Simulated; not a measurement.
# BSiH5 (singlet): PBE0, B3LYP, r2SCAN0 over a scan of the distance B1–H4 along a hydrogen transfer, cc-pVDZ, part 2 of 3

Gaussian basis; cc-pVDZ, all electrons in the functionals. Earlier steps stand in the parts before.

## 10. PBE0, 1.911 Å

in.yaml

```yaml
crystal:
  periodic: [false, false, false]
  atoms:
    - {symbol: B, position_ang: [-2.340372, 0.040114, 0.000000]}
    - {symbol: H, position_ang: [-2.937105, 1.073685, 0.000000]}
    - {symbol: H, position_ang: [-2.937105, -0.993457, 0.000000]}
    - {symbol: H, position_ang: [-0.429372, 0.040114, 0.000000]}
    - {symbol: Si, position_ang: [1.010628, 0.040114, 0.000000]}
    - {symbol: H, position_ang: [1.622809, -0.834170, 1.090012]}
    - {symbol: H, position_ang: [1.622809, -0.834170, -1.090012]}
basis:
  gaussian: {orbitals: cc-pVDZ}
magnetization: {spin_polarized: true, initial_magnetization: 0}
hamiltonian: {xc: {name: PBE0}}
output: {forces: true, orbitals: {seedname: orbitals}}
```

Launch:

```
> dft run in.yaml --threads 1 --pin off --events-out ev --progress --plain --max-ram 2393MiB
```

The log of the run:

```text
Functional definition: PBE0
  name "PBE0"
  cite "Adamo & Barone, J. Chem. Phys. 110, 6158 (1999) doi:10.1063/1.478522"
  cite "Perdew, Burke & Ernzerhof, Phys. Rev. Lett. 77, 3865 (1996) doi:10.1103/PhysRevLett.77.3865"
  parent pbe
  parameter a = 0.25
  parameter kappa = 0.804
  parameter beta = 0.06672455060314922
  exchange = (1 - a)*pbe_x(kappa = kappa, mu = beta*pi^2/3) + a*exact_x
  correlation = pbe_c(beta = beta)
529 factors; integrals over basis functions are off by at most 1.9e-3 eV
mean field evaluation 1: about -8624.5104 eV, gradient 6.6e0 eV
mean field evaluation 2: about -8624.8403 eV, gradient 2.7e0 eV
mean field evaluation 4: about -8624.9096 eV, gradient 6.7e-1 eV
mean field evaluation 8: about -8624.9986 eV, gradient 3.7e-2 eV
mean field evaluation 16: about -8624.9986 eV, gradient 5.9e-6 eV
mean field evaluation 32: about -8625.2231 eV, gradient 4.5e-1 eV
mean field evaluation 64: about -8625.3153 eV, gradient 2.5e-5 eV
mean field -8625.31532023 eV, -316.9744915697 hartree, gradient 2.5e-5 eV, S^2 0.728525; 4 other end points of the search recorded, 0 dependent functions left out
the calculation of the forces begins
reference -8625.31534818 eV, -316.9744925969 hartree; 12, 12 occupied and 45, 45 virtual orbitals, 529 factors
Total energy: -8625.31534818 eV, -316.9744925969 hartree
Atom 0 at    -2.340372     0.040114     0.000000 Å, force    -0.070601    -0.366397    -0.000000 eV/Å
Atom 1 at    -2.937105     1.073685     0.000000 Å, force     0.205909     0.521465     0.000000 eV/Å
Atom 2 at    -2.937105    -0.993457     0.000000 Å, force     0.078467    -0.447028    -0.000000 eV/Å
Atom 3 at    -0.429372     0.040114     0.000000 Å, force    -2.733840     0.358161     0.000000 eV/Å
Atom 4 at     1.010628     0.040114     0.000000 Å, force     3.270026    -0.669316     0.000000 eV/Å
Atom 5 at     1.622809    -0.834170     1.090012 Å, force    -0.374980     0.301557     0.309987 eV/Å
Atom 6 at     1.622809    -0.834170    -1.090012 Å, force    -0.374980     0.301557    -0.309987 eV/Å
Dipole moment:    -0.331535     0.071791    -0.000000 e Å
```

Run time: 6 s. Hardware: 1 thread of Arm Neoverse V1, shared host.

From the report: ⟨S²⟩ of the determinant 0.729 (pure singlet: 0.00). The determinant is far from a pure spin state, so its energy mixes those of several spin states (harmless only where they are near-degenerate, as at dissociation).

From 1.501 Å: +0.954 eV.

## 11. B3LYP, 1.110 Å

in.yaml

```yaml
crystal:
  periodic: [false, false, false]
  atoms:
    - {symbol: B, position_ang: [-2.321996, 0.040114, 0.000000]}
    - {symbol: H, position_ang: [-2.918729, 1.073685, 0.000000]}
    - {symbol: H, position_ang: [-2.918729, -0.993457, 0.000000]}
    - {symbol: H, position_ang: [-1.211996, 0.040114, 0.000000]}
    - {symbol: Si, position_ang: [1.029004, 0.040114, 0.000000]}
    - {symbol: H, position_ang: [1.641184, -0.834170, 1.090012]}
    - {symbol: H, position_ang: [1.641184, -0.834170, -1.090012]}
basis:
  gaussian: {orbitals: cc-pVDZ}
magnetization: {spin_polarized: true, initial_magnetization: 0}
hamiltonian: {xc: {name: B3LYP}}
```

The command is unchanged.

The log of the run, cut to the lines that bear on the results:

```text
Functional definition: B3LYP
  name "B3LYP"
  cite "Stephens, Devlin, Chabalowski & Frisch, J. Phys. Chem. 98, 11623 (1994) doi:10.1021/j100096a001"
  cite "Becke, Phys. Rev. A 38, 3098 (1988) doi:10.1103/PhysRevA.38.3098"
  cite "Lee, Yang & Parr, Phys. Rev. B 37, 785 (1988) doi:10.1103/PhysRevB.37.785"
  cite "Vosko, Wilk & Nusair, Can. J. Phys. 58, 1200 (1980) doi:10.1139/p80-159"
[...]
530 factors; integrals over basis functions are off by at most 1.1e-3 eV
[...]
mean field -8632.21090019 eV, -317.2278994593 hartree, gradient 1.8e-5 eV, S^2 0.000000; 1 other end points of the search recorded, 0 dependent functions left out
reference -8632.21115594 eV, -317.2279088580 hartree; 12, 12 occupied and 45, 45 virtual orbitals, 530 factors
Total energy: -8632.21115594 eV, -317.2279088580 hartree
```

Run time: 2.3 s. Hardware: 1 thread of Arm Neoverse V1, shared host.

From the report: ⟨S²⟩ of the determinant 0.000 (pure singlet: 0.00).

## 12. B3LYP, 1.194 Å

in.yaml

```yaml
crystal:
  periodic: [false, false, false]
  atoms:
    - {symbol: B, position_ang: [-2.323911, 0.040114, 0.000000]}
    - {symbol: H, position_ang: [-2.920644, 1.073685, 0.000000]}
    - {symbol: H, position_ang: [-2.920644, -0.993457, 0.000000]}
    - {symbol: H, position_ang: [-1.130445, 0.040114, 0.000000]}
    - {symbol: Si, position_ang: [1.027089, 0.040114, 0.000000]}
    - {symbol: H, position_ang: [1.639270, -0.834170, 1.090012]}
    - {symbol: H, position_ang: [1.639270, -0.834170, -1.090012]}
basis:
  gaussian: {orbitals: cc-pVDZ}
magnetization: {spin_polarized: true, initial_magnetization: 0}
hamiltonian: {xc: {name: B3LYP}}
```

The command is unchanged.

The log of the run, cut to the lines that bear on the results:

```text
Functional definition: B3LYP
  name "B3LYP"
  cite "Stephens, Devlin, Chabalowski & Frisch, J. Phys. Chem. 98, 11623 (1994) doi:10.1021/j100096a001"
  cite "Becke, Phys. Rev. A 38, 3098 (1988) doi:10.1103/PhysRevA.38.3098"
  cite "Lee, Yang & Parr, Phys. Rev. B 37, 785 (1988) doi:10.1103/PhysRevB.37.785"
  cite "Vosko, Wilk & Nusair, Can. J. Phys. 58, 1200 (1980) doi:10.1139/p80-159"
[...]
530 factors; integrals over basis functions are off by at most 1.2e-3 eV
[...]
mean field -8632.33356716 eV, -317.2324073872 hartree, gradient 5.9e-6 eV, S^2 0.000000; 1 other end points of the search recorded, 0 dependent functions left out
reference -8632.33382235 eV, -317.2324167653 hartree; 12, 12 occupied and 45, 45 virtual orbitals, 530 factors
Total energy: -8632.33382235 eV, -317.2324167653 hartree
```

It took 2.1 s on 1 thread of Arm Neoverse V1, shared host.

From the report: ⟨S²⟩ of the determinant 0.000 (pure singlet: 0.00).

## 13. B3LYP, 1.296 Å

in.yaml

```yaml
crystal:
  periodic: [false, false, false]
  atoms:
    - {symbol: B, position_ang: [-2.326263, 0.040114, 0.000000]}
    - {symbol: H, position_ang: [-2.922996, 1.073685, 0.000000]}
    - {symbol: H, position_ang: [-2.922996, -0.993457, 0.000000]}
    - {symbol: H, position_ang: [-1.030263, 0.040114, 0.000000]}
    - {symbol: Si, position_ang: [1.024737, 0.040114, 0.000000]}
    - {symbol: H, position_ang: [1.636917, -0.834170, 1.090012]}
    - {symbol: H, position_ang: [1.636917, -0.834170, -1.090012]}
basis:
  gaussian: {orbitals: cc-pVDZ}
magnetization: {spin_polarized: true, initial_magnetization: 0}
hamiltonian: {xc: {name: B3LYP}}
```

Launched as before.

The log of the run, cut to the lines that bear on the results:

```text
Functional definition: B3LYP
  name "B3LYP"
  cite "Stephens, Devlin, Chabalowski & Frisch, J. Phys. Chem. 98, 11623 (1994) doi:10.1021/j100096a001"
  cite "Becke, Phys. Rev. A 38, 3098 (1988) doi:10.1103/PhysRevA.38.3098"
  cite "Lee, Yang & Parr, Phys. Rev. B 37, 785 (1988) doi:10.1103/PhysRevB.37.785"
  cite "Vosko, Wilk & Nusair, Can. J. Phys. 58, 1200 (1980) doi:10.1139/p80-159"
[...]
530 factors; integrals over basis functions are off by at most 1.3e-3 eV
[...]
mean field -8632.26680155 eV, -317.2299537964 hartree, gradient 2.7e-5 eV, S^2 0.000000; 1 other end points of the search recorded, 0 dependent functions left out
reference -8632.26705589 eV, -317.2299631431 hartree; 12, 12 occupied and 45, 45 virtual orbitals, 530 factors
Total energy: -8632.26705589 eV, -317.2299631431 hartree
```

Wall time 2 s (1 thread of Arm Neoverse V1, shared host).

From the report: ⟨S²⟩ of the determinant 0.000 (pure singlet: 0.00).

## 14. B3LYP, 1.398 Å

in.yaml

```yaml
crystal:
  periodic: [false, false, false]
  atoms:
    - {symbol: B, position_ang: [-2.328603, 0.040114, 0.000000]}
    - {symbol: H, position_ang: [-2.925336, 1.073685, 0.000000]}
    - {symbol: H, position_ang: [-2.925336, -0.993457, 0.000000]}
    - {symbol: H, position_ang: [-0.930603, 0.040114, 0.000000]}
    - {symbol: Si, position_ang: [1.022397, 0.040114, 0.000000]}
    - {symbol: H, position_ang: [1.634577, -0.834170, 1.090012]}
    - {symbol: H, position_ang: [1.634577, -0.834170, -1.090012]}
basis:
  gaussian: {orbitals: cc-pVDZ}
magnetization: {spin_polarized: true, initial_magnetization: 0}
hamiltonian: {xc: {name: B3LYP}}
```

Same command.

The log of the run, cut to the lines that bear on the results:

```text
Functional definition: B3LYP
  name "B3LYP"
  cite "Stephens, Devlin, Chabalowski & Frisch, J. Phys. Chem. 98, 11623 (1994) doi:10.1021/j100096a001"
  cite "Becke, Phys. Rev. A 38, 3098 (1988) doi:10.1103/PhysRevA.38.3098"
  cite "Lee, Yang & Parr, Phys. Rev. B 37, 785 (1988) doi:10.1103/PhysRevB.37.785"
  cite "Vosko, Wilk & Nusair, Can. J. Phys. 58, 1200 (1980) doi:10.1139/p80-159"
[...]
530 factors; integrals over basis functions are off by at most 1.4e-3 eV
[...]
mean field -8632.06740137 eV, -317.2226259748 hartree, gradient 5.7e-6 eV, S^2 0.000000; 1 other end points of the search recorded, 0 dependent functions left out
reference -8632.06765468 eV, -317.2226352837 hartree; 12, 12 occupied and 45, 45 virtual orbitals, 530 factors
Total energy: -8632.06765468 eV, -317.2226352837 hartree
```

Wall time 2.1 s (1 thread of Arm Neoverse V1, shared host).

From the report: ⟨S²⟩ of the determinant 0.000 (pure singlet: 0.00).

## 15. B3LYP, 1.501 Å

in.yaml

```yaml
crystal:
  periodic: [false, false, false]
  atoms:
    - {symbol: B, position_ang: [-2.330966, 0.040114, 0.000000]}
    - {symbol: H, position_ang: [-2.927699, 1.073685, 0.000000]}
    - {symbol: H, position_ang: [-2.927699, -0.993457, 0.000000]}
    - {symbol: H, position_ang: [-0.829966, 0.040114, 0.000000]}
    - {symbol: Si, position_ang: [1.020034, 0.040114, 0.000000]}
    - {symbol: H, position_ang: [1.632214, -0.834170, 1.090012]}
    - {symbol: H, position_ang: [1.632214, -0.834170, -1.090012]}
basis:
  gaussian: {orbitals: cc-pVDZ}
magnetization: {spin_polarized: true, initial_magnetization: 0}
hamiltonian: {xc: {name: B3LYP}}
```

Launched as before.

The log of the run, cut to the lines that bear on the results:

```text
Functional definition: B3LYP
  name "B3LYP"
  cite "Stephens, Devlin, Chabalowski & Frisch, J. Phys. Chem. 98, 11623 (1994) doi:10.1021/j100096a001"
  cite "Becke, Phys. Rev. A 38, 3098 (1988) doi:10.1103/PhysRevA.38.3098"
  cite "Lee, Yang & Parr, Phys. Rev. B 37, 785 (1988) doi:10.1103/PhysRevB.37.785"
  cite "Vosko, Wilk & Nusair, Can. J. Phys. 58, 1200 (1980) doi:10.1139/p80-159"
[...]
532 factors; integrals over basis functions are off by at most 1.4e-3 eV
[...]
mean field -8631.80572167 eV, -317.2130094234 hartree, gradient 3.1e-6 eV, S^2 0.000000; 2 other end points of the search recorded, 0 dependent functions left out
reference -8631.80597389 eV, -317.2130186924 hartree; 12, 12 occupied and 45, 45 virtual orbitals, 532 factors
Total energy: -8631.80597389 eV, -317.2130186924 hartree
```

Wall time 2.5 s (1 thread of Arm Neoverse V1, shared host).

From the report: ⟨S²⟩ of the determinant 0.000 (pure singlet: 0.00).

## 16. B3LYP, 1.603 Å

in.yaml

```yaml
crystal:
  periodic: [false, false, false]
  atoms:
    - {symbol: B, position_ang: [-2.333306, 0.040114, 0.000000]}
    - {symbol: H, position_ang: [-2.930039, 1.073685, 0.000000]}
    - {symbol: H, position_ang: [-2.930039, -0.993457, 0.000000]}
    - {symbol: H, position_ang: [-0.730306, 0.040114, 0.000000]}
    - {symbol: Si, position_ang: [1.017694, 0.040114, 0.000000]}
    - {symbol: H, position_ang: [1.629875, -0.834170, 1.090012]}
    - {symbol: H, position_ang: [1.629874, -0.834170, -1.090012]}
basis:
  gaussian: {orbitals: cc-pVDZ}
magnetization: {spin_polarized: true, initial_magnetization: 0}
hamiltonian: {xc: {name: B3LYP}}
```

Launched as before.

The log of the run, cut to the lines that bear on the results:

```text
Functional definition: B3LYP
  name "B3LYP"
  cite "Stephens, Devlin, Chabalowski & Frisch, J. Phys. Chem. 98, 11623 (1994) doi:10.1021/j100096a001"
  cite "Becke, Phys. Rev. A 38, 3098 (1988) doi:10.1103/PhysRevA.38.3098"
  cite "Lee, Yang & Parr, Phys. Rev. B 37, 785 (1988) doi:10.1103/PhysRevB.37.785"
  cite "Vosko, Wilk & Nusair, Can. J. Phys. 58, 1200 (1980) doi:10.1139/p80-159"
[...]
530 factors; integrals over basis functions are off by at most 1.5e-3 eV
[...]
mean field -8631.52915775 eV, -317.2028458865 hartree, gradient 3.9e-6 eV, S^2 0.000000; 2 other end points of the search recorded, 0 dependent functions left out
reference -8631.52940900 eV, -317.2028551198 hartree; 12, 12 occupied and 45, 45 virtual orbitals, 530 factors
Total energy: -8631.52940900 eV, -317.2028551198 hartree
```

Wall time 3.2 s (1 thread of Arm Neoverse V1, shared host).

From the report: ⟨S²⟩ of the determinant 0.000 (pure singlet: 0.00).

From 1.501 Å: +0.277 eV.

## 17. B3LYP, 1.706 Å

in.yaml

```yaml
crystal:
  periodic: [false, false, false]
  atoms:
    - {symbol: B, position_ang: [-2.335669, 0.040114, 0.000000]}
    - {symbol: H, position_ang: [-2.932402, 1.073685, 0.000000]}
    - {symbol: H, position_ang: [-2.932402, -0.993457, 0.000000]}
    - {symbol: H, position_ang: [-0.629669, 0.040114, 0.000000]}
    - {symbol: Si, position_ang: [1.015331, 0.040114, 0.000000]}
    - {symbol: H, position_ang: [1.627512, -0.834170, 1.090012]}
    - {symbol: H, position_ang: [1.627512, -0.834170, -1.090012]}
basis:
  gaussian: {orbitals: cc-pVDZ}
magnetization: {spin_polarized: true, initial_magnetization: 0}
hamiltonian: {xc: {name: B3LYP}}
```

The command is unchanged.

The log of the run, cut to the lines that bear on the results:

```text
Functional definition: B3LYP
  name "B3LYP"
  cite "Stephens, Devlin, Chabalowski & Frisch, J. Phys. Chem. 98, 11623 (1994) doi:10.1021/j100096a001"
  cite "Becke, Phys. Rev. A 38, 3098 (1988) doi:10.1103/PhysRevA.38.3098"
  cite "Lee, Yang & Parr, Phys. Rev. B 37, 785 (1988) doi:10.1103/PhysRevB.37.785"
  cite "Vosko, Wilk & Nusair, Can. J. Phys. 58, 1200 (1980) doi:10.1139/p80-159"
[...]
531 factors; integrals over basis functions are off by at most 1.8e-3 eV
[...]
mean field -8631.25645516 eV, -317.1928242514 hartree, gradient 7.7e-6 eV, S^2 0.178632; 4 other end points of the search recorded, 0 dependent functions left out
reference -8631.25670590 eV, -317.1928334660 hartree; 12, 12 occupied and 45, 45 virtual orbitals, 531 factors
Total energy: -8631.25670590 eV, -317.1928334660 hartree
```

It took 4.3 s on 1 thread of Arm Neoverse V1, shared host.

From the report: ⟨S²⟩ of the determinant 0.179 (pure singlet: 0.00).

From 1.501 Å: +0.549 eV.

## 18. B3LYP, 1.808 Å

in.yaml

```yaml
crystal:
  periodic: [false, false, false]
  atoms:
    - {symbol: B, position_ang: [-2.338009, 0.040114, 0.000000]}
    - {symbol: H, position_ang: [-2.934742, 1.073685, 0.000000]}
    - {symbol: H, position_ang: [-2.934742, -0.993457, 0.000000]}
    - {symbol: H, position_ang: [-0.530009, 0.040114, 0.000000]}
    - {symbol: Si, position_ang: [1.012991, 0.040114, 0.000000]}
    - {symbol: H, position_ang: [1.625172, -0.834170, 1.090012]}
    - {symbol: H, position_ang: [1.625172, -0.834170, -1.090012]}
basis:
  gaussian: {orbitals: cc-pVDZ}
magnetization: {spin_polarized: true, initial_magnetization: 0}
hamiltonian: {xc: {name: B3LYP}}
```

The command is unchanged.

The log of the run, cut to the lines that bear on the results:

```text
Functional definition: B3LYP
  name "B3LYP"
  cite "Stephens, Devlin, Chabalowski & Frisch, J. Phys. Chem. 98, 11623 (1994) doi:10.1021/j100096a001"
  cite "Becke, Phys. Rev. A 38, 3098 (1988) doi:10.1103/PhysRevA.38.3098"
  cite "Lee, Yang & Parr, Phys. Rev. B 37, 785 (1988) doi:10.1103/PhysRevB.37.785"
  cite "Vosko, Wilk & Nusair, Can. J. Phys. 58, 1200 (1980) doi:10.1139/p80-159"
[...]
530 factors; integrals over basis functions are off by at most 1.9e-3 eV
[...]
mean field -8631.02388315 eV, -317.1842773877 hartree, gradient 2.5e-5 eV, S^2 0.441690; 5 other end points of the search recorded, 0 dependent functions left out
reference -8631.02413413 eV, -317.1842866111 hartree; 12, 12 occupied and 45, 45 virtual orbitals, 530 factors
Total energy: -8631.02413413 eV, -317.1842866111 hartree
```

It took 5 s on 1 thread of Arm Neoverse V1, shared host.

From the report: ⟨S²⟩ of the determinant 0.442 (pure singlet: 0.00).

From 1.501 Å: +0.782 eV.

## 19. B3LYP, 1.911 Å

in.yaml

```yaml
crystal:
  periodic: [false, false, false]
  atoms:
    - {symbol: B, position_ang: [-2.340372, 0.040114, 0.000000]}
    - {symbol: H, position_ang: [-2.937105, 1.073685, 0.000000]}
    - {symbol: H, position_ang: [-2.937105, -0.993457, 0.000000]}
    - {symbol: H, position_ang: [-0.429372, 0.040114, 0.000000]}
    - {symbol: Si, position_ang: [1.010628, 0.040114, 0.000000]}
    - {symbol: H, position_ang: [1.622809, -0.834170, 1.090012]}
    - {symbol: H, position_ang: [1.622809, -0.834170, -1.090012]}
basis:
  gaussian: {orbitals: cc-pVDZ}
magnetization: {spin_polarized: true, initial_magnetization: 0}
hamiltonian: {xc: {name: B3LYP}}
```

The command is unchanged.

The log of the run, cut to the lines that bear on the results:

```text
Functional definition: B3LYP
  name "B3LYP"
  cite "Stephens, Devlin, Chabalowski & Frisch, J. Phys. Chem. 98, 11623 (1994) doi:10.1021/j100096a001"
  cite "Becke, Phys. Rev. A 38, 3098 (1988) doi:10.1103/PhysRevA.38.3098"
  cite "Lee, Yang & Parr, Phys. Rev. B 37, 785 (1988) doi:10.1103/PhysRevB.37.785"
  cite "Vosko, Wilk & Nusair, Can. J. Phys. 58, 1200 (1980) doi:10.1139/p80-159"
[...]
529 factors; integrals over basis functions are off by at most 1.9e-3 eV
[...]
mean field -8630.77258057 eV, -317.1750421883 hartree, gradient 1.5e-5 eV, S^2 0.633324; 4 other end points of the search recorded, 0 dependent functions left out
reference -8630.77283195 eV, -317.1750514261 hartree; 12, 12 occupied and 45, 45 virtual orbitals, 529 factors
Total energy: -8630.77283195 eV, -317.1750514261 hartree
```

Wall time 6 s (1 thread of Arm Neoverse V1, shared host).

From the report: ⟨S²⟩ of the determinant 0.633 (pure singlet: 0.00). The determinant is far from a pure spin state, so its energy mixes those of several spin states (harmless only where they are near-degenerate, as at dissociation).

From 1.501 Å: +1.033 eV.

## 20. r2SCAN0, 1.110 Å

in.yaml

```yaml
crystal:
  periodic: [false, false, false]
  atoms:
    - {symbol: B, position_ang: [-2.321996, 0.040114, 0.000000]}
    - {symbol: H, position_ang: [-2.918729, 1.073685, 0.000000]}
    - {symbol: H, position_ang: [-2.918729, -0.993457, 0.000000]}
    - {symbol: H, position_ang: [-1.211996, 0.040114, 0.000000]}
    - {symbol: Si, position_ang: [1.029004, 0.040114, 0.000000]}
    - {symbol: H, position_ang: [1.641184, -0.834170, 1.090012]}
    - {symbol: H, position_ang: [1.641184, -0.834170, -1.090012]}
basis:
  gaussian: {orbitals: cc-pVDZ}
magnetization: {spin_polarized: true, initial_magnetization: 0}
hamiltonian: {xc: {name: r2SCAN0}}
```

Same command.

The log of the run, cut to the lines that bear on the results:

```text
Functional definition: r2SCAN0
  name "r2SCAN0"
  cite "Bursch, Neugebauer, Ehlert & Grimme, J. Chem. Phys. 156, 134105 (2022) doi:10.1063/5.0086040"
  cite "Furness, Kaplan, Ning, Perdew & Sun, J. Phys. Chem. Lett. 11, 8208 (2020) doi:10.1021/acs.jpclett.0c02405"
  cite "Furness, Kaplan, Ning, Perdew & Sun, J. Phys. Chem. Lett. 11, 9248 (2020) doi:10.1021/acs.jpclett.0c03077"
  parent r2scan
[...]
530 factors; integrals over basis functions are off by at most 1.1e-3 eV
[...]
mean field -8629.62394944 eV, -317.1328307726 hartree, gradient 3.0e-6 eV, S^2 0.097329; 4 other end points of the search recorded, 0 dependent functions left out
reference -8629.62395866 eV, -317.1328311115 hartree; 12, 12 occupied and 45, 45 virtual orbitals, 530 factors
Total energy: -8629.62395866 eV, -317.1328311115 hartree
```

It took 9.5 s on 1 thread of Arm Neoverse V1, shared host.

From the report: ⟨S²⟩ of the determinant 0.097 (pure singlet: 0.00).

## 21. r2SCAN0, 1.194 Å

in.yaml

```yaml
crystal:
  periodic: [false, false, false]
  atoms:
    - {symbol: B, position_ang: [-2.323911, 0.040114, 0.000000]}
    - {symbol: H, position_ang: [-2.920644, 1.073685, 0.000000]}
    - {symbol: H, position_ang: [-2.920644, -0.993457, 0.000000]}
    - {symbol: H, position_ang: [-1.130445, 0.040114, 0.000000]}
    - {symbol: Si, position_ang: [1.027089, 0.040114, 0.000000]}
    - {symbol: H, position_ang: [1.639270, -0.834170, 1.090012]}
    - {symbol: H, position_ang: [1.639270, -0.834170, -1.090012]}
basis:
  gaussian: {orbitals: cc-pVDZ}
magnetization: {spin_polarized: true, initial_magnetization: 0}
hamiltonian: {xc: {name: r2SCAN0}}
```

Launched as before.

The log of the run, cut to the lines that bear on the results:

```text
Functional definition: r2SCAN0
  name "r2SCAN0"
  cite "Bursch, Neugebauer, Ehlert & Grimme, J. Chem. Phys. 156, 134105 (2022) doi:10.1063/5.0086040"
  cite "Furness, Kaplan, Ning, Perdew & Sun, J. Phys. Chem. Lett. 11, 8208 (2020) doi:10.1021/acs.jpclett.0c02405"
  cite "Furness, Kaplan, Ning, Perdew & Sun, J. Phys. Chem. Lett. 11, 9248 (2020) doi:10.1021/acs.jpclett.0c03077"
  parent r2scan
[...]
530 factors; integrals over basis functions are off by at most 1.2e-3 eV
[...]
mean field -8629.74877829 eV, -317.1374181483 hartree, gradient 1.1e-5 eV, S^2 0.073806; 3 other end points of the search recorded, 0 dependent functions left out
reference -8629.74878748 eV, -317.1374184862 hartree; 12, 12 occupied and 45, 45 virtual orbitals, 530 factors
Total energy: -8629.74878748 eV, -317.1374184862 hartree
```

Run time: 12 s. Hardware: 1 thread of Arm Neoverse V1, shared host.

From the report: ⟨S²⟩ of the determinant 0.074 (pure singlet: 0.00).

[end of part 2 of 3]
